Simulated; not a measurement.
# SiN+ (singlet): inputs that go wrong at distance Si1–N2 = 1.558 Å

3 inputs are run for SiN+ (singlet) as typed; the log has to tell whether the result can be used and what must change.

The runs use an electronic-structure code, Gaussian basis; the settings change from run to run.

23 further runs of the same task are left out: 3 for a known fault of the program, 16 that didn't finish, 4 set aside as unsound or not needed.

### 1 The system

The geometry derives from a PBE0/def2-TZVP stationary point (not a proven minimum). One bond is set to the value named and the two fragments are kept rigid.

2 atoms, charge 1, spin multiplicity 1.

Atoms are counted from 1 here; the program's logs count them from 0.

Bond lengths: Si1–N2 1.558 Å.

### 2 Try 1

Contents of in.yaml:

```yaml
crystal:
  periodic: [false, false, false]
  atoms:
    - {symbol: Si, position_ang: [0.000000, 0.000000, 0.000000]}
    - {symbol: N, position_ang: [0.000000, 0.000000, 1.557600]}
basis:
  gaussian: {orbitals: 6-31G}
total_charge: 1
correlation: {method: fic_mrcisd_q_relaxed, electrons: outside_noble_gas, active_space: {window: {electrons: 4, orbitals: 2}, states: [{multiplicity: 1, weights: [0.5, 0.5, 0.5, 0.5]}]}}
accuracy: high
```

Run with:

```bash
$ dft run in.yaml --threads 1 --pin off --events-out ev --progress --plain --max-ram 2393MiB
```

Output:

```text
Functional definition: HF
  name "HF"
  cite "Fock, Z. Phys. 61, 126 (1930) doi:10.1007/BF01340294"
  parent pbe
  exchange = exact_x
  correlation = 0
468 factors; integrals over basis functions are off by at most 3.4e-9 eV
mean field evaluation 1: about -9306.9279 eV, gradient 8.0e1 eV
mean field evaluation 2: about -9306.9324 eV, gradient 8.0e1 eV
mean field evaluation 4: about -9325.7670 eV, gradient 1.2e1 eV
mean field evaluation 8: about -9326.9225 eV, gradient 3.7e-1 eV
mean field evaluation 16: about -9326.9250 eV, gradient 1.8e-8 eV
mean field evaluation 32: about -9306.9279 eV, gradient 8.0e1 eV
mean field evaluation 64: about -9327.0602 eV, gradient 4.1e0 eV
mean field evaluation 96: about -9327.1449 eV, gradient 9.8e-2 eV
mean field evaluation 128: about -9326.9250 eV, gradient 5.7e-2 eV
mean field -9327.14546322 eV, -342.7662736072 hartree, gradient 3.9e-8 eV, S^2 0.000000; 11 other end points of the search recorded, 0 dependent functions left out; unrestricted orbitals would lower it
reference -9327.12473094 eV, -342.7655117099 hartree; 10, 10 occupied and 12, 12 virtual orbitals, 468 factors
Error: 4 states are sought, and the space of determinants holds 1 states of this symmetry and spin
```

Run time: 0.39 s. Hardware: 1 thread of Intel Xeon Platinum 8488C, shared host.

**Diagnosis.** The run stopped with an error. It says: «4 states are sought, and the space of determinants holds 1 states of this symmetry and spin». Cure: ask for fewer states or enlarge the space.

### 3 Try 2

Contents of in.yaml:

```yaml
crystal:
  periodic: [false, false, false]
  atoms:
    - {symbol: Si, position_ang: [0.000000, 0.000000, 0.000000]}
    - {symbol: N, position_ang: [0.000000, 0.000000, 1.557600]}
basis:
  gaussian: {orbitals: pcseg-2, point_charges: [{charge: -1.00, position_ang: [4.280, 0.214, -0.979]}]}
total_charge: 1
magnetization: {spin_polarized: false}
correlation: {method: mp4, electrons: valence}
```

The command is unchanged.

Output:

```text
Error: YAML parse error: error: line 10 column 23: unknown variant `mp4`, expected one of mp2, rpa, ccsd, ccsd_t, bccd, bccd_t, ccsdt, ccsdt_q, ccsdt_q_b, ccsdtq, fci, sc_nevpt2, fic_nevpt4_sd, fic_mrcisd_q, fic_mrcisd_q_relaxed
  --> <input>:10:23
   |
 8 | total_charge: 1
 9 | magnetization: {spin_polarized: false}
10 | correlation: {method: mp4, electrons: valence}
   |                       ^ unknown variant `mp4`, expected one of mp2, rpa, ccsd, ccsd_t, bccd, bccd_t, ccsdt, ccsdt_q, ccsdt_q_b, ccsdtq, fci, sc_nevpt2, fic_nevpt4_sd, fic_mrcisd_q, fic_mrcisd_q_relaxed
```

Run time: 0.03 s. Hardware: 1 thread of Intel Xeon Platinum 8488C, shared host.

**Diagnosis.** The run was refused. The method's name isn't one that the program knows. Fix: name one from the list in the message.

### 4 Try 3

Contents of in.yaml:

```yaml
crystal:
  periodic: [false, false, false]
  atoms:
    - {symbol: Si, position_ang: [0.000000, 0.000000, 0.000000]}
    - {symbol: N, position_ang: [0.000000, 0.000000, 1.557600]}
basis:
  gaussian: {orbitals: 6-31G}
total_charge: 1
correlation: {active_space: {ras: {orbitals: [4, 0, 12], electrons: 8, max_holes: 2, max_particles: 2}, fixed_orbitals: true}}
accuracy: high
multiplicity: 3
output: {forces: true}
```

Launched as before.

Output:

```text
Error: YAML parse error: error: line 11 column 1: unknown field `multiplicity`, expected one of crystal, accuracy, basis, kpoints, hamiltonian, magnetization, projection, total_charge, correlation, batch, efield, external_charges, scf, relax, neb, saddle, md, ramp, phonons, dielectric, real_time, elastic, magnetic_configurations, gw, evaluate, workflow, output, checkpoint, execution
  --> <input>:11:1
   |
 9 | correlation: {active_space: {ras: {orbitals: [4, 0, 12], electron…
10 | accuracy: high
11 | multiplicity: 3
   | ^ unknown field `multiplicity`, expected one of crystal, accuracy, basis, kpoints, hamiltonian, magnetization, projection, total_charge, correlation, batch, efield, external_charges, scf, relax, neb, saddle, md, ramp, phonons, dielectric, real_time, elastic, magnetic_configurations, gw, evaluate, workflow, output, checkpoint, execution
12 | output: {forces: true}
   |
```

Wall time 0.03 s (1 thread of Intel Xeon Platinum 8488C, shared host).

Diagnosis: The run was refused. The input holds a key that the program doesn't read here. To mend it, remove it or spell it as the reference does.

### 5 How the runs ended

```csv
try,level,ended,cause,time
1,"MRCISD+Q(relaxed)(4,2)/6-31G",stopped by an error,"4 states are sought, and the space of determinants holds 1 states of this symmetry and spin",0.39 s
2,'mp4'/pcseg-2,refused,the method's name isn't one that the program knows,0.03 s
3,CISD/6-31G,refused,the input holds a key that the program doesn't read here,0.03 s
```

1 stopped by an error, 2 refused.
